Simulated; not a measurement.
# AlBH2 (singlet): correlated methods under varied settings at scale of all distances = 1.000

Aim: run AlBH2 (singlet) at one geometry under a spread of methods and options, and see what each costs and gives.

Program: an electronic-structure code, Gaussian basis. Level of theory: the settings change from run to run. These are calculated values, not measurements.

10 further runs of the same task are left out: 8 that didn't finish, 2 set aside as unsound or not needed.

## (1) What is computed

The geometry derives from a PBE0/def2-TZVP stationary point (not a proven minimum). All distances are scaled together.

4 atoms, charge 0, spin multiplicity 1.

Atoms are counted from 1 here; the program's logs count them from 0.

Bond lengths: B1–Al2 2.055 Å, B1–H3 1.197 Å, Al2–H4 1.595 Å. Angles: Al2–B1–H3 139.8°, B1–Al2–H4 128.5°.

## (2) FCI/STO-3G

The input, in.yaml:

```yaml
crystal:
  periodic: [false, false, false]
  atoms:
    - {symbol: B, position_ang: [0.000000, -0.236580, 1.427367]}
    - {symbol: Al, position_ang: [0.000000, 0.116336, -0.597031]}
    - {symbol: H, position_ang: [0.000000, 0.366780, 2.461377]}
    - {symbol: H, position_ang: [0.000000, -0.943450, -1.789164]}
basis:
  gaussian: {orbitals: STO-3G}
correlation: {method: fci, electrons: outside_noble_gas}
output: {forces: true}
```

The run is started by

```bash
dft run in.yaml --threads 1 --pin off --events-out ev --progress --plain --max-ram 2393MiB
```

Log:

```text
Functional definition: HF
  name "HF"
  cite "Fock, Z. Phys. 61, 126 (1930) doi:10.1007/BF01340294"
  parent pbe
  exchange = exact_x
  correlation = 0
260 factors; integrals over basis functions are off by at most 2.9e-8 eV
mean field evaluation 1: about -7191.1441 eV, gradient 1.3e1 eV
mean field evaluation 2: about -7191.1491 eV, gradient 1.2e1 eV
mean field evaluation 4: about -7192.1256 eV, gradient 1.2e0 eV
mean field evaluation 8: about -7192.1386 eV, gradient 1.8e-2 eV
mean field evaluation 16: about -7189.1021 eV, gradient 5.6e-2 eV
mean field -7192.13857866 eV, -264.3062177591 hartree, gradient 9.9e-7 eV, S^2 0.000000; 3 other end points of the search recorded, 0 dependent functions left out; unrestricted orbitals would lower it
mean field evaluation 32: about -7192.2112 eV, gradient 6.8e0 eV
unrestricted determinant -7193.36788745 eV, -264.3513940238 hartree, S^2 0.8328
6 core orbitals not correlated: weight in the atoms' cores, before any rotation towards them, 0.999 or more for the frozen orbitals, at most 0.000 for the correlated occupied ones
reference -7192.13857866 eV, -264.3062177591 hartree; 4, 4 occupied and 6, 6 virtual orbitals, 260 factors
state -7195.69138458 eV, -264.4367809684 hartree
the calculation of the forces begins
Total energy: -7195.69138458 eV, -264.4367809684 hartree
Atom 0 at     0.000000    -0.236580     1.427367 Å, force     0.000000    -0.874221    -1.034989 eV/Å
Atom 1 at     0.000000     0.116336    -0.597031 Å, force    -0.000000    -0.192523     0.109383 eV/Å
Atom 2 at     0.000000     0.366780     2.461377 Å, force    -0.000000     0.483812    -0.281881 eV/Å
Atom 3 at     0.000000    -0.943450    -1.789164 Å, force     0.000000     0.582932     1.207487 eV/Å
Dipole moment:     0.000000     0.249277    -0.185662 e Å
```

Run time: 0.57 s. Hardware: 1 thread of Arm Neoverse V1, shared host.

From the report: 22,148 determinants, symmetry A'.

## (3) CASCI(4,3)/6-31G

Changes to in.yaml since step 2:

```diff
@@ -8,4 +8,3 @@
 basis:
-  gaussian: {orbitals: STO-3G}
-correlation: {method: fci, electrons: outside_noble_gas}
-output: {forces: true}
+  gaussian: {orbitals: 6-31G}
+correlation: {active_space: {window: {electrons: 4, orbitals: 3}, fixed_orbitals: true}}
```

Same command.

Log:

```text
Functional definition: HF
  name "HF"
  cite "Fock, Z. Phys. 61, 126 (1930) doi:10.1007/BF01340294"
  parent pbe
  exchange = exact_x
  correlation = 0
328 factors; integrals over basis functions are off by at most 2.5e-4 eV
mean field evaluation 1: about -7280.3925 eV, gradient 9.0e0 eV
mean field evaluation 2: about -7280.3934 eV, gradient 9.0e0 eV
mean field evaluation 4: about -7281.0040 eV, gradient 1.0e0 eV
mean field evaluation 8: about -7281.0133 eV, gradient 1.9e-3 eV
mean field -7281.01329008 eV, -267.5723031624 hartree, gradient 5.8e-6 eV, S^2 0.000000; 0 other end points of the search recorded, 0 dependent functions left out
reference -7281.01329008 eV, -267.5723031624 hartree; 10, 10 occupied and 16, 16 virtual orbitals, 328 factors
state -7281.08739786 eV, -267.5750265729 hartree
Total energy: -7281.08739786 eV, -267.5750265729 hartree
```

It took 0.15 s on 1 thread of Arm Neoverse V1, shared host.

From the report: 5 determinants; active occupations 2.00, 1.95, 0.05.

## (4) CCSDT(Q) on UHF/6-31G

Changes to in.yaml since step 3:

```diff
@@ -9,2 +9,4 @@
   gaussian: {orbitals: 6-31G}
-correlation: {active_space: {window: {electrons: 4, orbitals: 3}, fixed_orbitals: true}}
+magnetization: {spin_polarized: true, initial_magnetization: 0}
+correlation: {method: ccsdt_q, electrons: outside_noble_gas}
+scf: {omitted_lower_state_checks: [cluster_reference]}
```

Same command.

Log, shortened:

```text
Functional definition: HF
  name "HF"
  cite "Fock, Z. Phys. 61, 126 (1930) doi:10.1007/BF01340294"
  parent pbe
[...]
560 factors; integrals over basis functions are off by at most 1.5e-7 eV
[...]
mean field -7281.61833154 eV, -267.5945380258 hartree, gradient 1.8e-6 eV, S^2 0.775576; 20 other end points of the search recorded, 0 dependent functions left out
6 core orbitals not correlated: weight in the atoms' cores, before any rotation towards them, 1.000 or more for the frozen orbitals, at most 0.000 for the correlated occupied ones
reference -7281.61833154 eV, -267.5945380258 hartree; 4, 4 occupied and 16, 16 virtual orbitals, 560 factors
second order -1.69242698 eV of doubles, -0.00000000 eV of singles
cycle   1  -2.12280024 eV  change   -4.3e-1 eV  update   7.4e-2
[...]
cycle  54  -2.83391751 eV  change    3.2e-7 eV  update   4.8e-7
perturbative correction -0.01361722 eV, -0.0005004235 hartree
Total energy: -7284.46586627 eV, -267.6991829970 hartree
Checks for a lower state left out: cluster_reference
```

It took 7.5 s on 1 thread of Arm Neoverse V1, shared host.

From the report: ⟨S²⟩ of the determinant 0.776 (pure singlet: 0.00); correlation -2.8475 eV; T1 0.146; largest double amplitude 0.36. The determinant is far from a pure spin state, so its energy mixes those of several spin states (harmless only where they are near-degenerate, as at dissociation).

## (5) HF/6-31G*

Changes to in.yaml since step 4:

```diff
@@ -8,5 +8,6 @@
 basis:
-  gaussian: {orbitals: 6-31G}
+  gaussian: {orbitals: "6-31G*"}
 magnetization: {spin_polarized: true, initial_magnetization: 0}
-correlation: {method: ccsdt_q, electrons: outside_noble_gas}
-scf: {omitted_lower_state_checks: [cluster_reference]}
+hamiltonian: {xc: hf}
+accuracy: high
+output: {forces: true, orbitals: {seedname: orbitals}}
```

Launched as before.

Log, shortened:

```text
Functional definition: HF
  name "HF"
  cite "Fock, Z. Phys. 61, 126 (1930) doi:10.1007/BF01340294"
  parent pbe
[...]
735 factors; integrals over basis functions are off by at most 3.7e-9 eV
[...]
mean field -7282.28964052 eV, -267.6192081760 hartree, gradient 2.7e-8 eV, S^2 0.807861; 8 other end points of the search recorded, 0 dependent functions left out
[...]
reference -7282.28964052 eV, -267.6192081760 hartree; 10, 10 occupied and 28, 28 virtual orbitals, 735 factors
WARN: the results are in doubt because the forces break the atoms' symmetry
Total energy: -7282.28964052 eV, -267.6192081760 hartree
Atom 0 at     0.000000    -0.236580     1.427367 Å, force    -0.267994     0.018332     0.877627 eV/Å
Atom 1 at     0.000000     0.116336    -0.597031 Å, force    -0.110179     0.275721    -0.781966 eV/Å
Atom 2 at     0.000000     0.366780     2.461377 Å, force     0.233701    -0.205263    -0.211007 eV/Å
Atom 3 at     0.000000    -0.943450    -1.789164 Å, force     0.144471    -0.088790     0.115347 eV/Å
Dipole moment:     0.092695     0.059771     0.071670 e Å
In doubt: the forces break the atoms' symmetry
```

Wall time 1.9 s (1 thread of Arm Neoverse V1, shared host).

From the report: ⟨S²⟩ of the determinant 0.808 (pure singlet: 0.00). The determinant is far from a pure spin state, so its energy mixes those of several spin states (harmless only where they are near-degenerate, as at dissociation). Mind the lines of doubt at the end of the log.

## (6) CCSDT(Q) on RHF/cc-pVDZ

Changes to in.yaml since step 5:

```diff
@@ -8,6 +8,5 @@
 basis:
-  gaussian: {orbitals: "6-31G*"}
-magnetization: {spin_polarized: true, initial_magnetization: 0}
-hamiltonian: {xc: hf}
-accuracy: high
-output: {forces: true, orbitals: {seedname: orbitals}}
+  gaussian: {orbitals: cc-pVDZ}
+magnetization: {spin_polarized: false}
+correlation: {method: ccsdt_q, electrons: valence}
+output: {forces: true}
```

Same command.

Log, shortened:

```text
Functional definition: HF
  name "HF"
  cite "Fock, Z. Phys. 61, 126 (1930) doi:10.1007/BF01340294"
  parent pbe
[...]
769 factors; integrals over basis functions are off by at most 1.6e-7 eV
[...]
mean field -7282.16144959 eV, -267.6144972462 hartree, gradient 1.0e-6 eV, S^2 0.000000; 1 other end points of the search recorded, 0 dependent functions left out; unrestricted orbitals would lower it
determinant -7282.16144959 eV, -267.6144972462 hartree, with singles and doubles -7286.91355432 eV, -267.7891338740 hartree
determinant -7280.51139510 eV, -267.5538588620 hartree, with singles and doubles -7285.30803403 eV, -267.7301320916 hartree
6 core orbitals not correlated: weight in the atoms' cores, before any rotation towards them, 1.000 or more for the frozen orbitals, at most 0.000 for the correlated occupied ones
reference -7282.16144959 eV, -267.6144972462 hartree; 4, 4 occupied and 32, 32 virtual orbitals, 769 factors
second order -3.67101131 eV of doubles, -0.00000000 eV of singles
cycle   1  -4.35167463 eV  change   -6.8e-1 eV  update   1.0e-1
[...]
cycle  21  -4.99699097 eV  change    3.4e-7 eV  update   4.9e-7
perturbative correction -0.01570893 eV, -0.0005772926 hartree
[...]
Total energy: -7287.17414949 eV, -267.7987105699 hartree
Atom 0 at     0.000000    -0.236580     1.427367 Å, force    -0.000000    -0.355139     0.204993 eV/Å
Atom 1 at     0.000000     0.116336    -0.597031 Å, force     0.000000     0.208553    -0.497504 eV/Å
Atom 2 at     0.000000     0.366780     2.461377 Å, force    -0.000000     0.217028     0.313791 eV/Å
Atom 3 at     0.000000    -0.943450    -1.789164 Å, force     0.000000    -0.070442    -0.021280 eV/Å
Dipole moment:     0.000000     0.101530    -0.007049 e Å
```

Wall time 28 s (1 thread of Arm Neoverse V1, shared host); peak memory 0.49 GiB.

From the report: correlation -5.0127 eV; T1 0.027; largest double amplitude 0.28.

## (7) BCCD on UHF/def2-SVPD

Changes to in.yaml since step 6:

```diff
@@ -8,5 +8,7 @@
 basis:
-  gaussian: {orbitals: cc-pVDZ}
-magnetization: {spin_polarized: false}
-correlation: {method: ccsdt_q, electrons: valence}
+  gaussian: {orbitals: def2-SVPD}
+magnetization: {spin_polarized: true, initial_magnetization: 0}
+correlation: {method: bccd, electrons: valence}
+accuracy: high
+scf: {omitted_lower_state_checks: [cluster_reference]}
 output: {forces: true}
```

The command is unchanged.

Log, shortened:

```text
Functional definition: HF
  name "HF"
  cite "Fock, Z. Phys. 61, 126 (1930) doi:10.1007/BF01340294"
  parent pbe
[...]
1124 factors; integrals over basis functions are off by at most 3.9e-9 eV
[...]
mean field -7280.09334248 eV, -267.5384957115 hartree, gradient 2.5e-8 eV, S^2 0.868845; 17 other end points of the search recorded, 0 dependent functions left out
6 core orbitals not correlated: weight in the atoms' cores, before any rotation towards them, 1.000 or more for the frozen orbitals, at most 0.000 for the correlated occupied ones
reference -7280.09334248 eV, -267.5384957115 hartree; 4, 4 occupied and 50, 50 virtual orbitals, 1124 factors
second order -3.04018363 eV of doubles, -0.00000000 eV of singles
cycle   1  -3.68895748 eV  change   -6.5e-1 eV  update   7.8e-2
[...]
cycle  64  -4.19338560 eV  change  -6.0e-11 eV  update  2.6e-10
[...]
WARN: the results are in doubt because the forces break the atoms' symmetry
Total energy: -7284.28672808 eV, -267.6925997900 hartree
Atom 0 at     0.000000    -0.236580     1.427367 Å, force     0.001717     0.108939    -0.195753 eV/Å
Atom 1 at     0.000000     0.116336    -0.597031 Å, force     0.000706    -0.224379    -0.012138 eV/Å
Atom 2 at     0.000000     0.366780     2.461377 Å, force    -0.001498     0.012220     0.218355 eV/Å
Atom 3 at     0.000000    -0.943450    -1.789164 Å, force    -0.000926     0.103220    -0.010465 eV/Å
Dipole moment:    -0.000634     0.133666    -0.076419 e Å
In doubt: the forces break the atoms' symmetry
Checks for a lower state left out: cluster_reference
```

It took 36 s on 1 thread of Arm Neoverse V1, shared host; peak memory 0.54 GiB.

From the report: ⟨S²⟩ of the determinant 0.869 (pure singlet: 0.00); correlation -4.1934 eV; largest double amplitude 0.12. The determinant is far from a pure spin state, so its energy mixes those of several spin states (harmless only where they are near-degenerate, as at dissociation). Mind the lines of doubt at the end of the log.

## (8) The runs in one table

Where basis and cores are those of an earlier FCI/6-31G run (-7284.4644 eV), and the state is the same kind, the miss against it is given. † marks a result that the program doubts.

```csv
level,correlated,functions,energy (eV),from FCI (meV),time
FCI/STO-3G,outside noble gas,16,-7195.6914,,0.57 s
"CASCI(4,3)/6-31G",,26,-7281.0874,3377.0,0.15 s
CCSDT(Q) on UHF/6-31G,outside noble gas,26,-7284.4659,-1.5,7.5 s
HF/6-31G* †,,38,-7282.2896,,1.9 s
CCSDT(Q) on RHF/cc-pVDZ,valence,42,-7287.1741,,28 s
BCCD on UHF/def2-SVPD †,valence,60,-7284.2867,,36 s
```

## (9) Summary of results

| quantity | value |
| --- | --- |
| runs | 6 |
| quickest | CASCI(4,3)/6-31G, 0.15 s |
| slowest | BCCD on UHF/def2-SVPD †, 36 s |

**Reading.** Total energies in different bases, with other cores or another treatment of relativity can't be set against each other. BCCD on UHF/def2-SVPD † took 237 times as long as CASCI(4,3)/6-31G; the jobs differ in more than the method. Hartree-Fock, CASSCF and CASCI lack dynamic correlation by design.
